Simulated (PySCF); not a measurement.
**H3SiCH2F: NMR shifts at several levels of theory**

Aim: compute the NMR shifts of H3SiCH2F (`FC[SiH3]`) at several levels, and see how far they spread and what each costs.

The runs use PySCF 2.14.0, with density-fitted response routines of our own; the level of theory stands in each step. All values are computed, except where a source is named. Atoms count from 0, in the outputs and in this text.

**What was measured.**

From G. Saielli, R. Bini, A. Bagno, Computational 19F NMR. 2. Organic compounds, RSC Adv. 2014, ESI (exp. from Berger-Braun-Kalinowski 1994 and Everett 1995): ¹⁹F shift of F0 against CFCl3 (phase not stated) -265 ppm.

The runs below are set against these values where they give the same quantity.

**1. Starting geometry**

8 atoms, charge 0, multiplicity 1; geometry from: GFN2-xTB. The atoms were then displaced at random by about 0.03 Å, so the start is not that level's minimum.

Bonds of the start (Å): F0–C1 1.40, C1–Si2 1.96, C1–H3 1.11, C1–H4 1.08, Si2–H5 1.46, Si2–H6 1.42, Si2–H7 1.43.

**2. Optimising the geometry at PBE0-D3(BJ)/def2-SVP**

The job: settings as JSON, then the geometry in Å.

```
{"job": {"xc": "PBE0", "basis": "def2-SVP", "d3": "d3bj", "grid": 1, "shake": 0.03, "kind": "geom"}, "charge": 0, "multiplicity": 1}
F      1.675200     0.105290    -0.997530
C      0.926940    -0.072360     0.167610
Si    -1.009990     0.043280    -0.135210
H      1.363620    -1.042050     0.498470
H      1.306050     0.660400     0.857340
H     -1.284770     1.411260    -0.581190
H     -1.287490    -0.956220    -1.108120
H     -1.533210    -0.216430     1.165780
```

Run with:

```sh
OMP_NUM_THREADS=1 python probes_run.py task.json out
```

One launch serves the whole session: the jobs run in the order shown.

Output:

```text
step   0  E = -429.94340445  max force = 0.052214
step   1  E = -429.95609707  max force = 0.011485
step   2  E = -429.95661030  max force = 0.003234
step   3  E = -429.95665721  max force = 0.000856
step   4  E = -429.95666367  max force = 0.000163
optimisation converged
```

It took 7.6 s on 1 thread of AMD EPYC 7R43, shared host; peak memory 0.3 GiB.

Step by step:

```
step  energy from step 0 (eV)  largest force component (eV/Å)
   0                   0.0000                          2.6850
   1                  -0.3454                          0.5906
   2                  -0.3593                          0.1663
   3                  -0.3606                          0.0440
   4                  -0.3608                          0.0084
```

Close pairs (by a distance rule), those that changed most:

```
  bond  before (Å)  after (Å)  change (Å)
Si2–H6       1.422      1.492      +0.070
Si2–H7       1.426      1.495      +0.069
C1–Si2       1.964      1.902      -0.062
 C1–H4       1.075      1.105      +0.029
Si2–H5       1.465      1.492      +0.027
 F0–C1       1.396      1.379      -0.017
 C1–H3       1.114      1.105      -0.009
```

The next job starts from the end point, and lists it.

```
                         at the end point                 value
  point group (found at 0.08 Å tolerance)                    Cs
rotational constants (GHz, main isotopes)  27.300, 5.036, 4.607
                        dipole moment (D)                  1.54
```

**3. NMR shieldings: HF/pcSseg-2**

The job: settings as JSON, then the geometry in Å.

```
{"job": {"kind": "nmr", "xc": "HF", "basis": "pcSseg-2", "pop": false}, "charge": 0, "multiplicity": 1}
F      1.644421     0.166812    -1.037557
C      0.984831    -0.067633     0.150969
Si    -0.894818     0.034677    -0.121276
H      1.273594    -1.062324     0.535542
H      1.311300     0.677277     0.898659
H     -1.260314     1.397859    -0.605290
H     -1.317113    -0.978619    -1.131304
H     -1.585552    -0.234880     1.177406
```

Method: GIAO HF/pcSseg-2 NMR shielding, non-relativistic, gas phase.

Output:

```text
final grid: 61600 points
cycle   1  E = -429.1320209106  dE = -5.569e-02  |g| = 5.114e-01  |ddm| = 1.772e+00
cycle   2  E = -429.1834743002  dE = -5.145e-02  |g| = 3.067e-01  |ddm| = 3.872e-01
cycle   3  E = -429.1982155457  dE = -1.474e-02  |g| = 5.014e-02  |ddm| = 1.293e-01
cycle   4  E = -429.1991687656  dE = -9.532e-04  |g| = 1.296e-02  |ddm| = 5.860e-02
cycle   5  E = -429.1992316199  dE = -6.285e-05  |g| = 3.040e-03  |ddm| = 1.453e-02
cycle   6  E = -429.1992363549  dE = -4.735e-06  |g| = 8.547e-04  |ddm| = 4.177e-03
cycle   7  E = -429.1992367697  dE = -4.147e-07  |g| = 2.451e-04  |ddm| = 1.282e-03
cycle   8  E = -429.1992368053  dE = -3.563e-08  |g| = 6.049e-05  |ddm| = 3.640e-04
cycle   9  E = -429.1992368078  dE = -2.489e-09  |g| = 1.352e-05  |ddm| = 9.866e-05
cycle  10  E = -429.1992368079  dE = -1.456e-10  |g| = 3.516e-06  |ddm| = 3.201e-05
converged SCF energy = -429.1992368079

GIAO shielding tensors (ppm)
atom      isotropic    diamagn.    paramagn.     s11        s22        s33       span
  0 F      493.811     466.018      27.793    434.560    494.129    552.745    118.185
  1 C      123.432     238.893    -115.461     78.922     98.100    193.274    114.352
  2 Si     445.657     874.052    -428.396    420.497    439.524    476.949     56.451
  3 H       27.403      29.292      -1.889     23.789     26.910     31.509      7.720
  4 H       27.406      29.326      -1.920     23.806     26.919     31.492      7.687
  5 H       27.784      28.635      -0.851     25.051     26.031     32.271      7.220
  6 H       27.785      28.619      -0.834     25.059     26.024     32.271      7.212
  7 H       28.077      28.833      -0.756     25.574     25.795     32.862      7.288
```

Wall time 5.3 s (1 thread of AMD EPYC 7R43, shared host); peak memory 0.69 GiB.

Shifts follow as δ = σ(reference) − σ, with reference shieldings (ppm) from runs at the same level and on the same kind of geometry: ¹H TMS 31.68, ¹³C TMS 191.5, ²⁹Si TMS 383.0, ¹⁹F CFCl3 245.3. The references are single molecules in the gas phase, so shifts against H2O, NH3, PH3, H3PO4 or CFCl3 are not on the usual liquid scales and can be off by tens of ppm. Atoms listed in one row are averaged.

```
     atoms                                environment  σ (ppm)  δ (ppm)  measured
        C1                 sp3 CH2 bonded to F and Si    123.4     68.0         –
    H3, H4  hydrogen on an sp3 CH2 bonded to F and Si    27.40     4.28         –
H5, H6, H7          hydrogen on a silicon bonded to C    27.88     3.80         –
        F0                  fluorine on an sp3 carbon    493.8   -248.5    -265.0
       Si2                   silicon bonded to C, 3 H    445.7    -62.7         –
```

Measured values: G. Saielli, R. Bini, A. Bagno, Computational 19F NMR. 2. Organic compounds, RSC Adv. 2014, ESI (exp. from Berger-Braun-Kalinowski 1994 and Everett 1995), against CFCl3.

**4. NMR shieldings: LDA/pcSseg-2**

Same as in step 3 but for these lines:

```diff
@@ -1,2 +1,2 @@
-{"job": {"kind": "nmr", "xc": "HF", "basis": "pcSseg-2", "pop": false}, "charge": 0, "multiplicity": 1}
+{"job": {"kind": "nmr", "xc": "LDA", "basis": "pcSseg-2", "pop": false}, "charge": 0, "multiplicity": 1}
 F      1.644421     0.166812    -1.037557
```

Level: GIAO LDA/pcSseg-2 NMR shielding, non-relativistic, gas phase.

Output:

```text
coarse grid: 6896 points
cycle   1  E = -428.2779587616  dE = -2.585e-02  |g| = 4.444e-01  |ddm| = 1.869e+00
cycle   2  E = -428.2005974209  dE =  7.736e-02  |g| = 8.332e-01  |ddm| = 8.376e-01
cycle   3  E = -428.3105073824  dE = -1.099e-01  |g| = 1.025e-01  |ddm| = 5.976e-01
cycle   4  E = -428.3119645993  dE = -1.457e-03  |g| = 4.270e-02  |ddm| = 6.238e-02
cycle   5  E = -428.3123571337  dE = -3.925e-04  |g| = 8.825e-03  |ddm| = 2.879e-02
cycle   6  E = -428.3123766776  dE = -1.954e-05  |g| = 1.568e-03  |ddm| = 7.758e-03
cycle   7  E = -428.3123772174  dE = -5.398e-07  |g| = 2.919e-04  |ddm| = 1.570e-03
final grid: 61600 points
cycle   8  E = -428.3102055673  dE = -3.939e-05  |g| = 4.902e-03  |ddm| = 1.814e-02
cycle   9  E = -428.3101939405  dE =  1.163e-05  |g| = 9.732e-03  |ddm| = 5.745e-03
cycle  10  E = -428.3102093786  dE = -1.544e-05  |g| = 6.965e-04  |ddm| = 4.111e-03
cycle  11  E = -428.3102094297  dE = -5.111e-08  |g| = 2.722e-04  |ddm| = 5.433e-04
cycle  12  E = -428.3102094468  dE = -1.717e-08  |g| = 3.183e-05  |ddm| = 2.064e-04
cycle  13  E = -428.3102094470  dE = -1.944e-10  |g| = 8.954e-06  |ddm| = 3.259e-05
converged SCF energy = -428.3102094470

GIAO shielding tensors (ppm)
atom      isotropic    diamagn.    paramagn.     s11        s22        s33       span
  0 F      461.178     465.095      -3.917    393.991    477.544    511.999    118.008
  1 C       98.917     240.768    -141.850     43.518     67.604    185.630    142.112
  2 Si     387.216     879.508    -492.291    350.795    379.724    431.129     80.334
  3 H       25.761      28.384      -2.622     21.663     25.717     29.904      8.242
  4 H       25.761      28.404      -2.643     21.674     25.729     29.879      8.204
  5 H       26.569      27.777      -1.208     23.907     24.877     30.924      7.018
  6 H       26.571      27.767      -1.196     23.920     24.869     30.924      7.004
  7 H       26.700      27.880      -1.180     24.267     24.506     31.326      7.059
```

Run time: 13 s. Hardware: 1 thread of AMD EPYC 7R43, shared host; peak memory 0.5 GiB.

Key values: δ C1 81.4, F0 -322.9, Si2 -84.2, H3 5.01, H5 4.16 ppm (means over like atoms).

**5. Nuclear shieldings: PBE/pcSseg-2**

Same as in step 4 but for these lines:

```diff
@@ -1,2 +1,2 @@
-{"job": {"kind": "nmr", "xc": "LDA", "basis": "pcSseg-2", "pop": false}, "charge": 0, "multiplicity": 1}
+{"job": {"kind": "nmr", "xc": "PBE", "basis": "pcSseg-2", "pop": false}, "charge": 0, "multiplicity": 1}
 F      1.644421     0.166812    -1.037557
```

Level: GIAO PBE/pcSseg-2 NMR shielding, non-relativistic, gas phase.

Output:

```text
coarse grid: 6896 points
cycle   1  E = -430.1544199394  dE = -2.319e-02  |g| = 4.555e-01  |ddm| = 1.856e+00
cycle   2  E = -430.0721691254  dE =  8.225e-02  |g| = 8.587e-01  |ddm| = 8.591e-01
cycle   3  E = -430.1882231982  dE = -1.161e-01  |g| = 9.684e-02  |ddm| = 6.180e-01
cycle   4  E = -430.1896123040  dE = -1.389e-03  |g| = 3.994e-02  |ddm| = 6.066e-02
cycle   5  E = -430.1899633409  dE = -3.510e-04  |g| = 9.270e-03  |ddm| = 2.904e-02
cycle   6  E = -430.1899847229  dE = -2.138e-05  |g| = 1.089e-03  |ddm| = 7.646e-03
cycle   7  E = -430.1899850272  dE = -3.043e-07  |g| = 2.557e-04  |ddm| = 1.210e-03
final grid: 61600 points
cycle   8  E = -430.1957606950  dE = -6.096e-05  |g| = 9.586e-03  |ddm| = 2.245e-02
cycle   9  E = -430.1957146428  dE =  4.605e-05  |g| = 1.842e-02  |ddm| = 1.264e-02
cycle  10  E = -430.1957787988  dE = -6.416e-05  |g| = 1.567e-03  |ddm| = 8.265e-03
cycle  11  E = -430.1957791226  dE = -3.238e-07  |g| = 6.726e-04  |ddm| = 1.357e-03
cycle  12  E = -430.1957792116  dE = -8.895e-08  |g| = 5.263e-05  |ddm| = 4.699e-04
cycle  13  E = -430.1957792121  dE = -5.285e-10  |g| = 1.362e-05  |ddm| = 5.572e-05
converged SCF energy = -430.1957792121

GIAO shielding tensors (ppm)
atom      isotropic    diamagn.    paramagn.     s11        s22        s33       span
  0 F      452.188     465.577     -13.388    394.086    462.740    499.739    105.653
  1 C      100.036     240.240    -140.204     47.396     70.301    182.410    135.015
  2 Si     401.263     878.833    -477.570    367.008    395.695    441.086     74.078
  3 H       26.300      28.737      -2.437     22.313     26.156     30.431      8.118
  4 H       26.300      28.763      -2.463     22.325     26.168     30.407      8.083
  5 H       27.128      28.464      -1.336     24.542     25.478     31.364      6.822
  6 H       27.130      28.451      -1.321     24.556     25.470     31.364      6.809
  7 H       27.257      28.561      -1.303     24.889     25.102     31.781      6.892
```

Wall time 15 s (1 thread of AMD EPYC 7R43, shared host); peak memory 0.56 GiB.

In short: δ C1 79.4, F0 -309.3, Si2 -77.8, H3 4.88, H5 4.01 ppm (means over like atoms).

**6. Shielding tensors: BLYP/pcSseg-2**

Same as in step 5 but for these lines:

```diff
@@ -1,2 +1,2 @@
-{"job": {"kind": "nmr", "xc": "PBE", "basis": "pcSseg-2", "pop": false}, "charge": 0, "multiplicity": 1}
+{"job": {"kind": "nmr", "xc": "BLYP", "basis": "pcSseg-2", "pop": false}, "charge": 0, "multiplicity": 1}
 F      1.644421     0.166812    -1.037557
```

Method: GIAO BLYP/pcSseg-2 NMR shielding, non-relativistic, gas phase.

Output:

```text
coarse grid: 6896 points
cycle   1  E = -430.4229424683  dE = -2.621e-02  |g| = 4.976e-01  |ddm| = 1.855e+00
cycle   2  E = -430.3180172798  dE =  1.049e-01  |g| = 9.638e-01  |ddm| = 9.622e-01
cycle   3  E = -430.4624751637  dE = -1.445e-01  |g| = 1.074e-01  |ddm| = 7.076e-01
cycle   4  E = -430.4641841794  dE = -1.709e-03  |g| = 4.407e-02  |ddm| = 6.734e-02
cycle   5  E = -430.4646081263  dE = -4.239e-04  |g| = 1.125e-02  |ddm| = 3.321e-02
cycle   6  E = -430.4646393141  dE = -3.119e-05  |g| = 1.225e-03  |ddm| = 8.889e-03
cycle   7  E = -430.4646397085  dE = -3.944e-07  |g| = 3.171e-04  |ddm| = 1.420e-03
final grid: 61600 points
cycle   8  E = -430.4692002666  dE = -4.331e-05  |g| = 8.148e-03  |ddm| = 1.966e-02
cycle   9  E = -430.4691666908  dE =  3.358e-05  |g| = 1.630e-02  |ddm| = 1.018e-02
cycle  10  E = -430.4692118823  dE = -4.519e-05  |g| = 1.122e-03  |ddm| = 6.887e-03
cycle  11  E = -430.4692120534  dE = -1.711e-07  |g| = 4.732e-04  |ddm| = 1.041e-03
cycle  12  E = -430.4692121020  dE = -4.862e-08  |g| = 6.493e-05  |ddm| = 3.636e-04
cycle  13  E = -430.4692121028  dE = -7.775e-10  |g| = 2.211e-05  |ddm| = 7.077e-05
converged SCF energy = -430.4692121028

GIAO shielding tensors (ppm)
atom      isotropic    diamagn.    paramagn.     s11        s22        s33       span
  0 F      449.274     466.613     -17.339    394.194    458.151    495.476    101.281
  1 C       94.556     238.623    -144.067     41.750     65.207    176.710    134.959
  2 Si     389.045     878.007    -488.963    354.400    383.655    429.079     74.680
  3 H       26.526      28.972      -2.446     22.632     26.323     30.623      7.991
  4 H       26.526      28.994      -2.468     22.643     26.335     30.601      7.958
  5 H       27.384      28.557      -1.173     24.861     25.779     31.513      6.652
  6 H       27.386      28.545      -1.159     24.874     25.771     31.512      6.638
  7 H       27.519      28.662      -1.142     25.217     25.406     31.934      6.717
```

Wall time 15 s (1 thread of AMD EPYC 7R43, shared host); peak memory 0.56 GiB.

Key values: δ C1 80.5, F0 -306.1, Si2 -79.4, H3 4.85, H5 3.95 ppm (means over like atoms).

**7. NMR shieldings: BP86/pcSseg-2**

Same as in step 6 but for these lines:

```diff
@@ -1,2 +1,2 @@
-{"job": {"kind": "nmr", "xc": "BLYP", "basis": "pcSseg-2", "pop": false}, "charge": 0, "multiplicity": 1}
+{"job": {"kind": "nmr", "xc": "BP86", "basis": "pcSseg-2", "pop": false}, "charge": 0, "multiplicity": 1}
 F      1.644421     0.166812    -1.037557
```

With the program's defaults for keys left out, this is: GIAO BP86/pcSseg-2 NMR shielding, non-relativistic, gas phase.

Output:

```text
coarse grid: 6896 points
cycle   1  E = -430.4907853348  dE = -2.347e-02  |g| = 4.647e-01  |ddm| = 1.851e+00
cycle   2  E = -430.4068036944  dE =  8.398e-02  |g| = 8.751e-01  |ddm| = 8.208e-01
cycle   3  E = -430.5252188823  dE = -1.184e-01  |g| = 9.686e-02  |ddm| = 5.889e-01
cycle   4  E = -430.5266182244  dE = -1.399e-03  |g| = 3.919e-02  |ddm| = 5.938e-02
cycle   5  E = -430.5269587470  dE = -3.405e-04  |g| = 9.378e-03  |ddm| = 2.883e-02
cycle   6  E = -430.5269804808  dE = -2.173e-05  |g| = 1.103e-03  |ddm| = 7.544e-03
cycle   7  E = -430.5269807747  dE = -2.940e-07  |g| = 3.006e-04  |ddm| = 1.200e-03
final grid: 61600 points
cycle   8  E = -430.5318690310  dE = -5.827e-05  |g| = 4.588e-03  |ddm| = 2.093e-02
cycle   9  E = -430.5318610720  dE =  7.959e-06  |g| = 7.366e-03  |ddm| = 6.003e-03
cycle  10  E = -430.5318729980  dE = -1.193e-05  |g| = 1.126e-03  |ddm| = 3.999e-03
cycle  11  E = -430.5318730854  dE = -8.744e-08  |g| = 5.250e-04  |ddm| = 7.229e-04
cycle  12  E = -430.5318731672  dE = -8.185e-08  |g| = 4.287e-05  |ddm| = 3.297e-04
cycle  13  E = -430.5318731676  dE = -3.213e-10  |g| = 1.091e-05  |ddm| = 3.683e-05
converged SCF energy = -430.5318731676

GIAO shielding tensors (ppm)
atom      isotropic    diamagn.    paramagn.     s11        s22        s33       span
  0 F      453.702     465.281     -11.579    395.026    463.950    502.131    107.105
  1 C      100.168     240.507    -140.340     47.812     70.690    182.002    134.190
  2 Si     399.370     878.851    -479.481    365.294    394.862    437.954     72.660
  3 H       26.388      28.817      -2.429     22.427     26.223     30.515      8.088
  4 H       26.388      28.842      -2.454     22.438     26.235     30.491      8.053
  5 H       27.186      28.479      -1.293     24.605     25.541     31.411      6.806
  6 H       27.187      28.466      -1.279     24.618     25.533     31.411      6.793
  7 H       27.315      28.593      -1.278     24.944     25.163     31.837      6.892
```

It took 16 s on 1 thread of AMD EPYC 7R43, shared host; peak memory 0.56 GiB.

Key values: δ C1 79.0, F0 -309.8, Si2 -77.3, H3 4.85, H5 4.00 ppm (means over like atoms).

**8. NMR shieldings: OPBE/pcSseg-2**

Same as in step 7 but for these lines:

```diff
@@ -1,2 +1,2 @@
-{"job": {"kind": "nmr", "xc": "BP86", "basis": "pcSseg-2", "pop": false}, "charge": 0, "multiplicity": 1}
+{"job": {"kind": "nmr", "xc": "OPBE", "basis": "pcSseg-2", "pop": false}, "charge": 0, "multiplicity": 1}
 F      1.644421     0.166812    -1.037557
```

Level: GIAO OPBE/pcSseg-2 NMR shielding, non-relativistic, gas phase.

Output:

```text
coarse grid: 6896 points
cycle   1  E = -430.3470072502  dE = -2.982e-02  |g| = 4.625e-01  |ddm| = 1.879e+00
cycle   2  E = -430.2636149491  dE =  8.339e-02  |g| = 8.608e-01  |ddm| = 8.813e-01
cycle   3  E = -430.3824348568  dE = -1.188e-01  |g| = 8.053e-02  |ddm| = 6.244e-01
cycle   4  E = -430.3834743606  dE = -1.040e-03  |g| = 3.776e-02  |ddm| = 6.157e-02
cycle   5  E = -430.3838011378  dE = -3.268e-04  |g| = 9.098e-03  |ddm| = 2.863e-02
cycle   6  E = -430.3838214172  dE = -2.028e-05  |g| = 1.276e-03  |ddm| = 7.813e-03
cycle   7  E = -430.3838218203  dE = -4.031e-07  |g| = 3.162e-04  |ddm| = 1.424e-03
final grid: 61600 points
cycle   8  E = -430.3870992001  dE = -1.791e-04  |g| = 1.348e-02  |ddm| = 3.844e-02
cycle   9  E = -430.3870634769  dE =  3.572e-05  |g| = 1.827e-02  |ddm| = 1.852e-02
cycle  10  E = -430.3871235934  dE = -6.012e-05  |g| = 3.226e-03  |ddm| = 1.318e-02
cycle  11  E = -430.3871248940  dE = -1.301e-06  |g| = 1.139e-03  |ddm| = 1.783e-03
cycle  12  E = -430.3871251894  dE = -2.955e-07  |g| = 1.464e-04  |ddm| = 7.097e-04
cycle  13  E = -430.3871251929  dE = -3.507e-09  |g| = 3.491e-05  |ddm| = 9.773e-05
cycle  14  E = -430.3871251933  dE = -3.338e-10  |g| = 7.355e-06  |ddm| = 3.673e-05
converged SCF energy = -430.3871251933

GIAO shielding tensors (ppm)
atom      isotropic    diamagn.    paramagn.     s11        s22        s33       span
  0 F      451.493     465.637     -14.144    397.610    459.477    497.391     99.781
  1 C      107.761     241.742    -133.980     57.649     79.027    186.608    128.960
  2 Si     425.289     879.589    -454.300    393.586    420.683    461.598     68.012
  3 H       26.388      28.556      -2.168     22.402     26.216     30.546      8.144
  4 H       26.388      28.592      -2.204     22.414     26.227     30.523      8.108
  5 H       27.203      28.917      -1.714     24.615     25.546     31.446      6.831
  6 H       27.205      28.900      -1.695     24.628     25.539     31.447      6.818
  7 H       27.347      28.982      -1.634     24.972     25.191     31.879      6.907
```

It took 17 s on 1 thread of AMD EPYC 7R43, shared host; peak memory 0.57 GiB.

In short: δ C1 76.7, F0 -296.3, Si2 -69.7, H3 4.81, H5 3.95 ppm (means over like atoms).

**9. Nuclear shieldings: KT2/pcSseg-2**

Same as in step 8 but for these lines:

```diff
@@ -1,2 +1,2 @@
-{"job": {"kind": "nmr", "xc": "OPBE", "basis": "pcSseg-2", "pop": false}, "charge": 0, "multiplicity": 1}
+{"job": {"kind": "nmr", "xc": "KT2", "basis": "pcSseg-2", "pop": false}, "charge": 0, "multiplicity": 1}
 F      1.644421     0.166812    -1.037557
```

Method: GIAO KT2/pcSseg-2 NMR shielding, non-relativistic, gas phase.

Output:

```text
coarse grid: 6896 points
cycle   1  E = -434.9221733895  dE =  2.730e-03  |g| = 5.819e-01  |ddm| = 1.788e+00
cycle   2  E = -434.7604750578  dE =  1.617e-01  |g| = 1.161e+00  |ddm| = 1.101e+00
cycle   3  E = -434.9738642060  dE = -2.134e-01  |g| = 9.547e-02  |ddm| = 8.472e-01
cycle   4  E = -434.9754296767  dE = -1.565e-03  |g| = 4.055e-02  |ddm| = 7.551e-02
cycle   5  E = -434.9758103705  dE = -3.807e-04  |g| = 1.255e-02  |ddm| = 3.390e-02
cycle   6  E = -434.9758496459  dE = -3.928e-05  |g| = 1.947e-03  |ddm| = 1.072e-02
cycle   7  E = -434.9758505400  dE = -8.941e-07  |g| = 4.963e-04  |ddm| = 2.118e-03
final grid: 61600 points
cycle   8  E = -434.9916479705  dE = -1.953e-04  |g| = 2.042e-02  |ddm| = 5.154e-02
cycle   9  E = -434.9915196555  dE =  1.283e-04  |g| = 3.399e-02  |ddm| = 2.200e-02
cycle  10  E = -434.9916966199  dE = -1.770e-04  |g| = 4.513e-03  |ddm| = 1.613e-02
cycle  11  E = -434.9916994586  dE = -2.839e-06  |g| = 6.646e-04  |ddm| = 2.621e-03
cycle  12  E = -434.9916995698  dE = -1.112e-07  |g| = 2.090e-04  |ddm| = 7.237e-04
cycle  13  E = -434.9916995795  dE = -9.709e-09  |g| = 6.287e-05  |ddm| = 1.955e-04
cycle  14  E = -434.9916995808  dE = -1.244e-09  |g| = 5.276e-06  |ddm| = 6.165e-05
cycle  15  E = -434.9916995808  dE = -6.821e-12  |g| = 1.464e-06  |ddm| = 5.752e-06
converged SCF energy = -434.9916995808

GIAO shielding tensors (ppm)
atom      isotropic    diamagn.    paramagn.     s11        s22        s33       span
  0 F      449.497     465.751     -16.254    394.155    459.699    494.636    100.480
  1 C      105.490     241.260    -135.770     53.913     76.937    185.620    131.706
  2 Si     427.457     881.232    -453.775    395.466    421.394    465.509     70.042
  3 H       26.337      28.937      -2.601     22.315     26.224     30.471      8.156
  4 H       26.337      28.965      -2.628     22.327     26.236     30.448      8.121
  5 H       27.182      28.343      -1.160     24.568     25.498     31.481      6.913
  6 H       27.184      28.329      -1.145     24.580     25.490     31.481      6.900
  7 H       27.305      28.469      -1.164     24.910     25.118     31.888      6.977
```

It took 17 s on 1 thread of AMD EPYC 7R43, shared host; peak memory 0.57 GiB.

Key values: δ C1 76.8, F0 -313.2, Si2 -76.5, H3 4.84, H5 3.95 ppm (means over like atoms).

[end of part 1 of 2]
